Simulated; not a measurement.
# AlN2 (doublet): PBE, r2SCAN, PBE0, B3LYP, wB97M-V, B2PLYP, RPA-PBE over vertical spin and charge gaps, cc-pVTZ

Aim: run AlN2 (doublet) with these functionals over vertical spin and charge gaps, and hold them against the top wave-function level at the same points.

The runs use an electronic-structure code, Gaussian basis; cc-pVTZ, all electrons in the functionals, frozen cores in the correlation of double hybrids and RPA.

Plan: PBE, r2SCAN, PBE0, B3LYP, wB97M-V, B2PLYP, RPA-PBE, at charge 0, doublet; charge 0, quartet; charge 1, singlet; charge 1, triplet.

8 further runs of the same task are left out: 3 for a known fault of the program, 5 set aside as unsound or not needed.

### Step 1. What is computed

The geometry is a PBE0/def2-TZVP stationary point (not a proven minimum).

3 atoms, charge 0, spin multiplicity 2.

Atoms are counted from 1 here; the program's logs count them from 0.

Bond lengths: N1–Al2 1.868 Å, Al2–N3 1.740 Å. Angles: N1–Al2–N3 180.0°.

No dispersion term is added; wB97M-V holds VV10 nonlocal correlation. B3LYP takes the VWN-RPA correlation.

The geometry shown and the zero of energy belong to the point charge 0, doublet. The yardstick, UCCSD(T), and other wave-function levels (R restricted, U unrestricted, valence and pair active spaces) come from earlier runs.

### Step 2. PBE, charge 0, doublet

Input file in.yaml:

```yaml
crystal:
  periodic: [false, false, false]
  atoms:
    - {symbol: N, position_ang: [0.000000, 0.000000, 1.825500]}
    - {symbol: Al, position_ang: [0.000000, 0.000000, -0.043000]}
    - {symbol: N, position_ang: [0.000000, 0.000000, -1.782500]}
basis:
  gaussian: {orbitals: cc-pVTZ}
magnetization: {spin_polarized: true, initial_magnetization: 1}
hamiltonian: {xc: {name: PBE}}
output: {orbitals: {seedname: orbitals}}
```

On the command line:

```console
$ dft run in.yaml --threads 2 --pin off --events-out ev --progress --plain --max-ram 24576MiB --backend cuda --devices 0, --max-vram 18GiB
```

Output (excerpt; [...] marks lines left out):

```text
Functional definition: PBE
  name "PBE"
  cite "Perdew, Burke & Ernzerhof, Phys. Rev. Lett. 77, 3865 (1996) doi:10.1103/PhysRevLett.77.3865"
  parent pbe
[...]
623 factors; their error is unknown
[...]
mean field -9564.35660847 eV, -351.4836224076 hartree, gradient 8.9e-6 eV, S^2 1.719954; 12 other end points of the search recorded, 0 dependent functions left out
reference -9564.35664416 eV, -351.4836237192 hartree; 14, 13 occupied and 80, 81 virtual orbitals, 623 factors
Total energy: -9564.35664416 eV, -351.4836237192 hartree
```

Wall time 10 s (1 × H100 (card shared with other runs) with 2 threads of AMD EPYC 7R13, shared host); peak host memory 0.75 GiB.

From the report: ⟨S²⟩ of the determinant 1.720 (pure doublet: 0.75). The determinant is far from a pure spin state, so its energy mixes those of several spin states (harmless only where they are near-degenerate, as at dissociation).

### Step 3. PBE, charge 0, quartet

Changes to in.yaml since step 2:

```diff
@@ -8,3 +8,3 @@
   gaussian: {orbitals: cc-pVTZ}
-magnetization: {spin_polarized: true, initial_magnetization: 1}
+magnetization: {spin_polarized: true, initial_magnetization: 3}
 hamiltonian: {xc: {name: PBE}}
```

The command is unchanged.

Output (excerpt; [...] marks lines left out):

```text
Functional definition: PBE
  name "PBE"
  cite "Perdew, Burke & Ernzerhof, Phys. Rev. Lett. 77, 3865 (1996) doi:10.1103/PhysRevLett.77.3865"
  parent pbe
[...]
623 factors; their error is unknown
[...]
mean field -9564.46973443 eV, -351.4877797099 hartree, gradient 1.2e-5 eV, S^2 3.789192; 9 other end points of the search recorded, 0 dependent functions left out
reference -9564.46977058 eV, -351.4877810383 hartree; 15, 12 occupied and 79, 82 virtual orbitals, 623 factors
Total energy: -9564.46977058 eV, -351.4877810383 hartree
```

Wall time 7.5 s (1 × H100 (card shared with other runs) with 2 threads of AMD EPYC 7R13, shared host); peak host memory 0.75 GiB.

From the report: ⟨S²⟩ of the determinant 3.789 (pure quartet: 3.75).

From charge 0, doublet: -2.6 kcal/mol.

### Step 4. PBE, charge 1, singlet

Changes to in.yaml since step 3:

```diff
@@ -8,3 +8,4 @@
   gaussian: {orbitals: cc-pVTZ}
-magnetization: {spin_polarized: true, initial_magnetization: 3}
+total_charge: 1
+magnetization: {spin_polarized: true, initial_magnetization: 0}
 hamiltonian: {xc: {name: PBE}}
```

On the command line:

```console
$ dft run in.yaml --threads 1 --pin off --events-out ev --progress --plain --max-ram 4096MiB --backend cpu
```

Output (excerpt; [...] marks lines left out):

```text
Functional definition: PBE
  name "PBE"
  cite "Perdew, Burke & Ernzerhof, Phys. Rev. Lett. 77, 3865 (1996) doi:10.1103/PhysRevLett.77.3865"
  parent pbe
[...]
623 factors; their error is unknown
[...]
mean field -9555.36865423 eV, -351.1533211816 hartree, gradient 1.0e-5 eV, S^2 1.973579; 11 other end points of the search recorded, 0 dependent functions left out
reference -9555.36868829 eV, -351.1533224330 hartree; 13, 13 occupied and 81, 81 virtual orbitals, 623 factors
Total energy: -9555.36868829 eV, -351.1533224330 hartree
```

It took 11 s on 1 thread of AMD EPYC 7R13, shared host.

From the report: ⟨S²⟩ of the determinant 1.974 (pure singlet: 0.00). The determinant is far from a pure spin state, so its energy mixes those of several spin states (harmless only where they are near-degenerate, as at dissociation).

From charge 0, doublet: +207.3 kcal/mol.

### Step 5. PBE, charge 1, triplet

Changes to in.yaml since step 4:

```diff
@@ -9,3 +9,3 @@
 total_charge: 1
-magnetization: {spin_polarized: true, initial_magnetization: 0}
+magnetization: {spin_polarized: true, initial_magnetization: 2}
 hamiltonian: {xc: {name: PBE}}
```

On the command line:

```console
$ dft run in.yaml --threads 2 --pin off --events-out ev --progress --plain --max-ram 24576MiB --backend cuda --devices 0, --max-vram 18GiB
```

Output (excerpt; [...] marks lines left out):

```text
Functional definition: PBE
  name "PBE"
  cite "Perdew, Burke & Ernzerhof, Phys. Rev. Lett. 77, 3865 (1996) doi:10.1103/PhysRevLett.77.3865"
  parent pbe
[...]
623 factors; their error is unknown
[...]
mean field -9554.84575061 eV, -351.1341048280 hartree, gradient 8.2e-6 eV, S^2 2.977578; 13 other end points of the search recorded, 0 dependent functions left out
reference -9554.84578593 eV, -351.1341061259 hartree; 14, 12 occupied and 80, 82 virtual orbitals, 623 factors
Total energy: -9554.84578593 eV, -351.1341061259 hartree
```

Wall time 20 s (1 × H100 (card shared with other runs) with 2 threads of AMD EPYC 7R13, shared host); peak host memory 0.75 GiB.

From the report: ⟨S²⟩ of the determinant 2.978 (pure triplet: 2.00). The determinant is far from a pure spin state, so its energy mixes those of several spin states (harmless only where they are near-degenerate, as at dissociation).

From charge 0, doublet: +219.3 kcal/mol.

### Step 6. r2SCAN, charge 0, doublet

Input file in.yaml:

```yaml
crystal:
  periodic: [false, false, false]
  atoms:
    - {symbol: N, position_ang: [0.000000, 0.000000, 1.825500]}
    - {symbol: Al, position_ang: [0.000000, 0.000000, -0.043000]}
    - {symbol: N, position_ang: [0.000000, 0.000000, -1.782500]}
basis:
  gaussian: {orbitals: cc-pVTZ}
magnetization: {spin_polarized: true, initial_magnetization: 1}
hamiltonian: {xc: {name: r2SCAN}}
output: {forces: true}
```

Same command.

Output:

```text
Functional definition: r2SCAN
  name "r2SCAN"
  cite "Furness, Kaplan, Ning, Perdew & Sun, J. Phys. Chem. Lett. 11, 8208 (2020) doi:10.1021/acs.jpclett.0c02405"
  cite "Furness, Kaplan, Ning, Perdew & Sun, J. Phys. Chem. Lett. 11, 9248 (2020) doi:10.1021/acs.jpclett.0c03077"
  parent r2scan
  parameter k0 = 0.174
  parameter k1 = 0.065
  parameter a1 = 4.9479
  exchange = r2scan_x(k0 = k0, k1 = k1, a1 = a1)
  correlation = r2scan_c
623 factors; their error is unknown
mean field evaluation 1: about -9538.3227 eV, gradient 7.0e1 eV
mean field evaluation 2: about -9251.7146 eV, gradient 1.4e2 eV
mean field evaluation 4: about -9561.1620 eV, gradient 3.5e1 eV
mean field evaluation 8: about -9565.1466 eV, gradient 2.4e1 eV
mean field evaluation 16: about -9569.1585 eV, gradient 1.7e-1 eV
mean field evaluation 32: about -9569.1308 eV, gradient 1.5e0 eV
mean field evaluation 64: about -9569.0216 eV, gradient 6.0e-3 eV
mean field evaluation 96: about -9569.0216 eV, gradient 1.5e-5 eV
mean field evaluation 128: about -9567.8004 eV, gradient 6.4e0 eV
mean field -9569.14636649 eV, -351.6596427681 hartree, gradient 2.6e-5 eV, S^2 1.765807; 13 other end points of the search recorded, 0 dependent functions left out
the calculation of the forces begins
reference -9569.14638097 eV, -351.6596433005 hartree; 14, 13 occupied and 80, 81 virtual orbitals, 623 factors
Total energy: -9569.14638097 eV, -351.6596433005 hartree
Atom 0 at     0.000000     0.000000     1.825500 Å, force    -0.000000    -0.000000    -0.295175 eV/Å
Atom 1 at     0.000000     0.000000    -0.043000 Å, force     0.000000     0.000000     0.986490 eV/Å
Atom 2 at     0.000000     0.000000    -1.782500 Å, force     0.000000    -0.000000    -0.691315 eV/Å
Dipole moment:    -0.000000    -0.000000     0.315578 e Å
```

Run time: 13 s. Hardware: 1 × H100 (card shared with other runs) with 2 threads of AMD EPYC 7R13, shared host; peak host memory 0.77 GiB.

From the report: ⟨S²⟩ of the determinant 1.766 (pure doublet: 0.75). The determinant is far from a pure spin state, so its energy mixes those of several spin states (harmless only where they are near-degenerate, as at dissociation).

### Step 7. r2SCAN, charge 0, quartet

Changes to in.yaml since step 6:

```diff
@@ -8,4 +8,3 @@
   gaussian: {orbitals: cc-pVTZ}
-magnetization: {spin_polarized: true, initial_magnetization: 1}
+magnetization: {spin_polarized: true, initial_magnetization: 3}
 hamiltonian: {xc: {name: r2SCAN}}
-output: {forces: true}
```

Same command.

Output (excerpt; [...] marks lines left out):

```text
Functional definition: r2SCAN
  name "r2SCAN"
  cite "Furness, Kaplan, Ning, Perdew & Sun, J. Phys. Chem. Lett. 11, 8208 (2020) doi:10.1021/acs.jpclett.0c02405"
  cite "Furness, Kaplan, Ning, Perdew & Sun, J. Phys. Chem. Lett. 11, 9248 (2020) doi:10.1021/acs.jpclett.0c03077"
  parent r2scan
[...]
623 factors; their error is unknown
[...]
mean field -9569.28610048 eV, -351.6647778976 hartree, gradient 2.0e-5 eV, S^2 3.842349; 13 other end points of the search recorded, 0 dependent functions left out
reference -9569.28611498 eV, -351.6647784304 hartree; 15, 12 occupied and 79, 82 virtual orbitals, 623 factors
Total energy: -9569.28611498 eV, -351.6647784304 hartree
```

It took 20 s on 1 × H100 (card shared with other runs) with 2 threads of AMD EPYC 7R13, shared host; peak host memory 0.77 GiB.

From the report: ⟨S²⟩ of the determinant 3.842 (pure quartet: 3.75).

From charge 0, doublet: -3.2 kcal/mol.

### Step 8. r2SCAN, charge 1, singlet

Changes to in.yaml since step 7:

```diff
@@ -8,3 +8,5 @@
   gaussian: {orbitals: cc-pVTZ}
-magnetization: {spin_polarized: true, initial_magnetization: 3}
+total_charge: 1
+magnetization: {spin_polarized: true, initial_magnetization: 0}
 hamiltonian: {xc: {name: r2SCAN}}
+output: {forces: true}
```

On the command line:

```console
$ dft run in.yaml --threads 1 --pin off --events-out ev --progress --plain --max-ram 4096MiB --backend cpu
```

Output:

```text
Functional definition: r2SCAN
  name "r2SCAN"
  cite "Furness, Kaplan, Ning, Perdew & Sun, J. Phys. Chem. Lett. 11, 8208 (2020) doi:10.1021/acs.jpclett.0c02405"
  cite "Furness, Kaplan, Ning, Perdew & Sun, J. Phys. Chem. Lett. 11, 9248 (2020) doi:10.1021/acs.jpclett.0c03077"
  parent r2scan
  parameter k0 = 0.174
  parameter k1 = 0.065
  parameter a1 = 4.9479
  exchange = r2scan_x(k0 = k0, k1 = k1, a1 = a1)
  correlation = r2scan_c
623 factors; their error is unknown
mean field evaluation 1: about -9496.4887 eV, gradient 9.3e1 eV
mean field evaluation 2: about -9181.3419 eV, gradient 1.7e2 eV
mean field evaluation 4: about -9475.3716 eV, gradient 9.6e1 eV
mean field evaluation 8: about -9556.7604 eV, gradient 1.1e0 eV
mean field evaluation 16: about -9560.3693 eV, gradient 1.9e-1 eV
mean field evaluation 32: about -9560.3699 eV, gradient 6.4e-3 eV
mean field evaluation 64: about -9560.3699 eV, gradient 7.7e-4 eV
mean field -9560.36994651 eV, -351.3371152827 hartree, gradient 5.9e-6 eV, S^2 2.001082; 4 other end points of the search recorded, 0 dependent functions left out
the calculation of the forces begins
reference -9560.36995952 eV, -351.3371157609 hartree; 13, 13 occupied and 81, 81 virtual orbitals, 623 factors
Total energy: -9560.36995952 eV, -351.3371157609 hartree
Atom 0 at     0.000000     0.000000     1.825500 Å, force    -0.000000    -0.000000     0.264743 eV/Å
Atom 1 at     0.000000     0.000000    -0.043000 Å, force     0.000000    -0.000000     3.029960 eV/Å
Atom 2 at     0.000000     0.000000    -1.782500 Å, force    -0.000000     0.000000    -3.294702 eV/Å
Dipole moment:    -0.000000    -0.000000    -0.017118 e Å
```

It took 13 s on 1 thread of AMD EPYC 7R13, shared host.

From the report: ⟨S²⟩ of the determinant 2.001 (pure singlet: 0.00). The determinant is far from a pure spin state, so its energy mixes those of several spin states (harmless only where they are near-degenerate, as at dissociation).

From charge 0, doublet: +202.4 kcal/mol.

### Step 9. r2SCAN, charge 1, triplet

Changes to in.yaml since step 8:

```diff
@@ -9,4 +9,3 @@
 total_charge: 1
-magnetization: {spin_polarized: true, initial_magnetization: 0}
+magnetization: {spin_polarized: true, initial_magnetization: 2}
 hamiltonian: {xc: {name: r2SCAN}}
-output: {forces: true}
```

On the command line:

```console
$ dft run in.yaml --threads 2 --pin off --events-out ev --progress --plain --max-ram 24576MiB --backend cuda --devices 0, --max-vram 18GiB
```

Output (excerpt; [...] marks lines left out):

```text
Functional definition: r2SCAN
  name "r2SCAN"
  cite "Furness, Kaplan, Ning, Perdew & Sun, J. Phys. Chem. Lett. 11, 8208 (2020) doi:10.1021/acs.jpclett.0c02405"
  cite "Furness, Kaplan, Ning, Perdew & Sun, J. Phys. Chem. Lett. 11, 9248 (2020) doi:10.1021/acs.jpclett.0c03077"
  parent r2scan
[...]
623 factors; their error is unknown
[...]
mean field -9559.93224708 eV, -351.3210301253 hartree, gradient 1.8e-5 eV, S^2 3.002356; 13 other end points of the search recorded, 0 dependent functions left out
reference -9559.93226030 eV, -351.3210306111 hartree; 14, 12 occupied and 80, 82 virtual orbitals, 623 factors
Total energy: -9559.93226030 eV, -351.3210306111 hartree
```

Wall time 7 s (1 × H100 (card shared with other runs) with 2 threads of AMD EPYC 7R13, shared host); peak host memory 0.77 GiB.

From the report: ⟨S²⟩ of the determinant 3.002 (pure triplet: 2.00). The determinant is far from a pure spin state, so its energy mixes those of several spin states (harmless only where they are near-degenerate, as at dissociation).

From charge 0, doublet: +212.5 kcal/mol.

### Step 10. PBE0, charge 0, doublet

Changes to in.yaml since step 9:

```diff
@@ -8,4 +8,4 @@
   gaussian: {orbitals: cc-pVTZ}
-total_charge: 1
-magnetization: {spin_polarized: true, initial_magnetization: 2}
-hamiltonian: {xc: {name: r2SCAN}}
+magnetization: {spin_polarized: true, initial_magnetization: 1}
+hamiltonian: {xc: {name: PBE0}}
+output: {forces: true, orbitals: {seedname: orbitals}}
```

Same command.

Output (excerpt; [...] marks lines left out):

```text
Functional definition: PBE0
  name "PBE0"
  cite "Adamo & Barone, J. Chem. Phys. 110, 6158 (1999) doi:10.1063/1.478522"
  cite "Perdew, Burke & Ernzerhof, Phys. Rev. Lett. 77, 3865 (1996) doi:10.1103/PhysRevLett.77.3865"
  parent pbe
[...]
641 factors; their error is unknown
[...]
mean field -9564.64532426 eV, -351.4942325173 hartree, gradient 8.4e-6 eV, S^2 1.751354; 10 other end points of the search recorded, 0 dependent functions left out
[...]
reference -9564.64535090 eV, -351.4942334959 hartree; 14, 13 occupied and 80, 81 virtual orbitals, 641 factors
Total energy: -9564.64535090 eV, -351.4942334959 hartree
Atom 0 at     0.000000     0.000000     1.825500 Å, force     0.000000     0.000000     0.028185 eV/Å
Atom 1 at     0.000000     0.000000    -0.043000 Å, force    -0.000000    -0.000000     0.104221 eV/Å
Atom 2 at     0.000000     0.000000    -1.782500 Å, force     0.000000     0.000000    -0.132406 eV/Å
Dipole moment:    -0.000000    -0.000000     0.494552 e Å
```

It took 9 s on 1 × H100 (card shared with other runs) with 2 threads of AMD EPYC 7R13, shared host; peak host memory 0.78 GiB.

From the report: ⟨S²⟩ of the determinant 1.751 (pure doublet: 0.75). The determinant is far from a pure spin state, so its energy mixes those of several spin states (harmless only where they are near-degenerate, as at dissociation).

### Step 11. PBE0, charge 0, quartet

Changes to in.yaml since step 10:

```diff
@@ -8,4 +8,4 @@
   gaussian: {orbitals: cc-pVTZ}
-magnetization: {spin_polarized: true, initial_magnetization: 1}
+magnetization: {spin_polarized: true, initial_magnetization: 3}
 hamiltonian: {xc: {name: PBE0}}
-output: {forces: true, orbitals: {seedname: orbitals}}
+output: {orbitals: {seedname: orbitals}}
```

Launched as before.

Output (excerpt; [...] marks lines left out):

```text
Functional definition: PBE0
  name "PBE0"
  cite "Adamo & Barone, J. Chem. Phys. 110, 6158 (1999) doi:10.1063/1.478522"
  cite "Perdew, Burke & Ernzerhof, Phys. Rev. Lett. 77, 3865 (1996) doi:10.1103/PhysRevLett.77.3865"
  parent pbe
[...]
641 factors; their error is unknown
[...]
mean field -9564.75251242 eV, -351.4981716094 hartree, gradient 1.9e-5 eV, S^2 3.850980; 4 other end points of the search recorded, 0 dependent functions left out
reference -9564.75253965 eV, -351.4981726102 hartree; 15, 12 occupied and 79, 82 virtual orbitals, 641 factors
Total energy: -9564.75253965 eV, -351.4981726102 hartree
```

Run time: 9 s. Hardware: 1 × H100 (card shared with other runs) with 2 threads of AMD EPYC 7R13, shared host; peak host memory 0.76 GiB.

From the report: ⟨S²⟩ of the determinant 3.851 (pure quartet: 3.75).

From charge 0, doublet: -2.5 kcal/mol.

### Step 12. PBE0, charge 1, singlet

Changes to in.yaml since step 11:

```diff
@@ -8,4 +8,5 @@
   gaussian: {orbitals: cc-pVTZ}
-magnetization: {spin_polarized: true, initial_magnetization: 3}
+total_charge: 1
+magnetization: {spin_polarized: true, initial_magnetization: 0}
 hamiltonian: {xc: {name: PBE0}}
-output: {orbitals: {seedname: orbitals}}
+output: {forces: true, orbitals: {seedname: orbitals}}
```

On the command line:

```console
$ dft run in.yaml --threads 1 --pin off --events-out ev --progress --plain --max-ram 4096MiB --backend cpu
```

Output (excerpt; [...] marks lines left out):

```text
Functional definition: PBE0
  name "PBE0"
  cite "Adamo & Barone, J. Chem. Phys. 110, 6158 (1999) doi:10.1063/1.478522"
  cite "Perdew, Burke & Ernzerhof, Phys. Rev. Lett. 77, 3865 (1996) doi:10.1103/PhysRevLett.77.3865"
  parent pbe
[...]
641 factors; their error is unknown
[...]
mean field -9556.11015541 eV, -351.1805708472 hartree, gradient 4.4e-6 eV, S^2 2.005190; 4 other end points of the search recorded, 0 dependent functions left out
[...]
reference -9556.11018055 eV, -351.1805717711 hartree; 13, 13 occupied and 81, 81 virtual orbitals, 641 factors
Total energy: -9556.11018055 eV, -351.1805717711 hartree
Atom 0 at     0.000000     0.000000     1.825500 Å, force     0.000000     0.000000     0.088592 eV/Å
Atom 1 at     0.000000     0.000000    -0.043000 Å, force    -0.000000    -0.000000     3.040631 eV/Å
Atom 2 at     0.000000     0.000000    -1.782500 Å, force     0.000000     0.000000    -3.129223 eV/Å
Dipole moment:    -0.000000    -0.000000    -0.021320 e Å
```

Run time: 12 s. Hardware: 1 thread of AMD EPYC 7R13, shared host.

From the report: ⟨S²⟩ of the determinant 2.005 (pure singlet: 0.00). The determinant is far from a pure spin state, so its energy mixes those of several spin states (harmless only where they are near-degenerate, as at dissociation).

From charge 0, doublet: +196.8 kcal/mol.

### Step 13. PBE0, charge 1, triplet

Changes to in.yaml since step 12:

```diff
@@ -9,4 +9,4 @@
 total_charge: 1
-magnetization: {spin_polarized: true, initial_magnetization: 0}
+magnetization: {spin_polarized: true, initial_magnetization: 2}
 hamiltonian: {xc: {name: PBE0}}
-output: {forces: true, orbitals: {seedname: orbitals}}
+output: {orbitals: {seedname: orbitals}}
```

On the command line:

```console
$ dft run in.yaml --threads 2 --pin off --events-out ev --progress --plain --max-ram 24576MiB --backend cuda --devices 0, --max-vram 18GiB
```

Output (excerpt; [...] marks lines left out):

```text
Functional definition: PBE0
  name "PBE0"
  cite "Adamo & Barone, J. Chem. Phys. 110, 6158 (1999) doi:10.1063/1.478522"
  cite "Perdew, Burke & Ernzerhof, Phys. Rev. Lett. 77, 3865 (1996) doi:10.1103/PhysRevLett.77.3865"
  parent pbe
[...]
641 factors; their error is unknown
[...]
mean field -9555.56669998 eV, -351.1605992284 hartree, gradient 1.8e-6 eV, S^2 3.003299; 10 other end points of the search recorded, 0 dependent functions left out
reference -9555.56672596 eV, -351.1606001834 hartree; 14, 12 occupied and 80, 82 virtual orbitals, 641 factors
Total energy: -9555.56672596 eV, -351.1606001834 hartree
```

Run time: 5.5 s. Hardware: 1 × H100 (card shared with other runs) with 2 threads of AMD EPYC 7R13, shared host; peak host memory 0.77 GiB.

From the report: ⟨S²⟩ of the determinant 3.003 (pure triplet: 2.00). The determinant is far from a pure spin state, so its energy mixes those of several spin states (harmless only where they are near-degenerate, as at dissociation).

From charge 0, doublet: +209.4 kcal/mol.

### Step 14. B3LYP, charge 0, doublet

Changes to in.yaml since step 13:

```diff
@@ -8,5 +8,3 @@
   gaussian: {orbitals: cc-pVTZ}
-total_charge: 1
-magnetization: {spin_polarized: true, initial_magnetization: 2}
-hamiltonian: {xc: {name: PBE0}}
-output: {orbitals: {seedname: orbitals}}
+magnetization: {spin_polarized: true, initial_magnetization: 1}
+hamiltonian: {xc: {name: B3LYP}}
```

Same command.

Output (excerpt; [...] marks lines left out):

```text
Functional definition: B3LYP
  name "B3LYP"
  cite "Stephens, Devlin, Chabalowski & Frisch, J. Phys. Chem. 98, 11623 (1994) doi:10.1021/j100096a001"
  cite "Becke, Phys. Rev. A 38, 3098 (1988) doi:10.1103/PhysRevA.38.3098"
  cite "Lee, Yang & Parr, Phys. Rev. B 37, 785 (1988) doi:10.1103/PhysRevB.37.785"
  cite "Vosko, Wilk & Nusair, Can. J. Phys. 58, 1200 (1980) doi:10.1139/p80-159"
[...]
635 factors; their error is unknown
[...]
mean field -9571.90339421 eV, -351.7609616681 hartree, gradient 1.9e-5 eV, S^2 1.749703; 11 other end points of the search recorded, 0 dependent functions left out
reference -9571.90360178 eV, -351.7609692961 hartree; 14, 13 occupied and 80, 81 virtual orbitals, 635 factors
Total energy: -9571.90360178 eV, -351.7609692961 hartree
```

It took 9.5 s on 1 × H100 (card shared with other runs) with 2 threads of AMD EPYC 7R13, shared host; peak host memory 0.77 GiB.

From the report: ⟨S²⟩ of the determinant 1.750 (pure doublet: 0.75). The determinant is far from a pure spin state, so its energy mixes those of several spin states (harmless only where they are near-degenerate, as at dissociation).

(Continued in part 2 of 3.)
